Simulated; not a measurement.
# CHAlN (doublet): inputs that go wrong at a displaced geometry (v2)

3 inputs are run for CHAlN (doublet) as typed; the log has to tell whether the result can be used and what must change.

The runs use an electronic-structure code, Gaussian basis; the settings change from run to run.

17 further runs of the same task are left out: 3 that didn't finish, 14 set aside as unsound or not needed. Runs told in other sessions of the task aren't counted.

## (1) What is computed

The geometry is a PBE0/def2-TZVP stationary point (not a proven minimum) with its atoms shifted at random (size 0.100 Å).

4 atoms, charge 0, spin multiplicity 2.

Atoms are counted from 1 here; the program's logs count them from 0.

Bond lengths: Al1–C2 1.997 Å, C2–N3 1.223 Å, N3–H4 0.973 Å. Angles: Al1–C2–N3 167.8°, C2–N3–H4 124.4°.

Geometry (Å):

```xyz
4
charge 0, multiplicity 2
Al    0.06456   -0.10707    2.26000
C    -0.10021   -0.08558    0.27020
N    -0.02372   -0.26072   -0.93748
H     0.05936    0.45337   -1.59272
```

## (2) Attempt 1

in.yaml

```yaml
crystal:
  periodic: [false, false, false]
  atoms:
    - {symbol: Al, position_ang: [0.064558, -0.107070, 2.259997]}
    - {symbol: C, position_ang: [-0.100206, -0.085582, 0.270195]}
    - {symbol: N, position_ang: [-0.023716, -0.260716, -0.937476]}
    - {symbol: H, position_ang: [0.059364, 0.453368, -1.592716]}
basis:
  gaussian: {orbitals: 6-31G}
magnetization: {spin_polarized: false, initial_magnetization: 1}
correlation: {method: fic_mrcisd_q, electrons: valence, active_space: {window: {electrons: 3, orbitals: 3}, states: [{multiplicity: 2, irrep: Sigma, weights: [1]}]}}
scf: {lower_state_search: light}
```

Run with:

```
$ dft run in.yaml --threads 1 --pin off --events-out ev --progress --plain --max-ram 2393MiB
```

Standard output:

```text
Functional definition: HF
  name "HF"
  cite "Fock, Z. Phys. 61, 126 (1930) doi:10.1007/BF01340294"
  parent pbe
  exchange = exact_x
  correlation = 0
722 factors; integrals over basis functions are off by at most 1.9e-7 eV
mean field evaluation 1: about -9105.4625 eV, gradient 2.1e1 eV
mean field evaluation 2: about -9105.4701 eV, gradient 2.1e1 eV
mean field evaluation 4: about -9106.7036 eV, gradient 3.6e0 eV
mean field evaluation 8: about -9106.7651 eV, gradient 2.2e-1 eV
mean field evaluation 16: about -9106.2207 eV, gradient 2.7e0 eV
mean field evaluation 32: about -9104.0105 eV, gradient 4.3e0 eV
mean field -9106.76625296 eV, -334.6674870083 hartree, gradient 8.0e-6 eV, S^2 0.750000; 5 other end points of the search recorded, 0 dependent functions left out
reference -9106.76625296 eV, -334.6674870083 hartree; 14, 13 occupied and 19, 20 virtual orbitals, 722 factors
Error: the irrep Sigma is not accepted for these orbitals, which take A, or 1 to 1
```

It took 0.6 s on 1 thread of Arm Neoverse V1, shared host.

What is wrong: The run stopped with an error. The symmetry label isn't among those of the (sub)group in which the program labels its orbitals. To mend it, name an irrep that the log lists.

## (3) Attempt 2

in.yaml

```yaml
crystal:
  periodic: [false, false, false]
  atoms:
    - {symbol: Al, position_ang: [0.064558, -0.107070, 2.259997]}
    - {symbol: C, position_ang: [-0.100206, -0.085582, 0.270195]}
    - {symbol: N, position_ang: [-0.023716, -0.260716, -0.937476]}
    - {symbol: H, position_ang: [0.059364, 0.453368, -1.592716]}
basis:
  gaussian: {orbitals: cc-pVDZ}
magnetization: {spin_polarized: true, initial_magnetization: 1}
correlation: {method: mp2, electrons: all}
symmetry: c1
```

Launched as before.

Standard output:

```text
Error: YAML parse error: error: line 12 column 1: unknown field `symmetry`, expected one of crystal, accuracy, basis, kpoints, hamiltonian, magnetization, projection, total_charge, correlation, batch, efield, external_charges, scf, relax, neb, saddle, md, ramp, phonons, dielectric, real_time, elastic, magnetic_configurations, gw, evaluate, workflow, output, checkpoint, execution
  --> <input>:12:1
   |
10 | magnetization: {spin_polarized: true, initial_magnetization: 1}
11 | correlation: {method: mp2, electrons: all}
12 | symmetry: c1
   | ^ unknown field `symmetry`, expected one of crystal, accuracy, basis, kpoints, hamiltonian, magnetization, projection, total_charge, correlation, batch, efield, external_charges, scf, relax, neb, saddle, md, ramp, phonons, dielectric, real_time, elastic, magnetic_configurations, gw, evaluate, workflow, output, checkpoint, execution
```

It took 0.03 s on 1 thread of Arm Neoverse V1, shared host.

Diagnosis: The run was refused. The input holds a key that the program doesn't read here. Fix: remove it or spell it as the reference does.

## (4) Attempt 3

in.yaml

```yaml
crystal:
  periodic: [false, false, false]
  atoms:
    - {symbol: Al, position_ang: [0.064558, -0.107070, 2.259997]}
    - {symbol: C, position_ang: [-0.100206, -0.085582, 0.270195]}
    - {symbol: N, position_ang: [-0.023716, -0.260716, -0.937476]}
    - {symbol: H, position_ang: [0.059364, 0.453368, -1.592716]}
basis:
  gaussian: {orbitals: STO-3G}
magnetization: {spin_polarized: false, initial_magnetization: 1}
correlation: {method: fic_mrcisd_q, electrons: valence, active_space: {window: {electrons: 3, orbitals: 3}, states: [{multiplicity: 2, weights: [1, 1]}], root: 5}}
scf: {lower_state_search: off}
```

The command is unchanged.

Standard output:

```text
Error: the active space averages no state 5, counted from zero
```

Run time: 0.03 s. Hardware: 1 thread of Arm Neoverse V1, shared host.

**Diagnosis.** The run was refused. The root asked for lies beyond the states averaged. To mend it, average more states or name a lower root.

## (5) Summary

```
attempt                 level                ended                                                                                            cause    time
      1   MRCISD+Q(3,3)/6-31G  stopped by an error  the symmetry label isn't among those of the (sub)group in which the program labels its orbitals   0.6 s
      2    MP2 on UHF/cc-pVDZ              refused                                         the input holds a key that the program doesn't read here  0.03 s
      3  MRCISD+Q(3,3)/STO-3G              refused                                               the root asked for lies beyond the states averaged  0.03 s
```

1 stopped by an error, 2 refused.
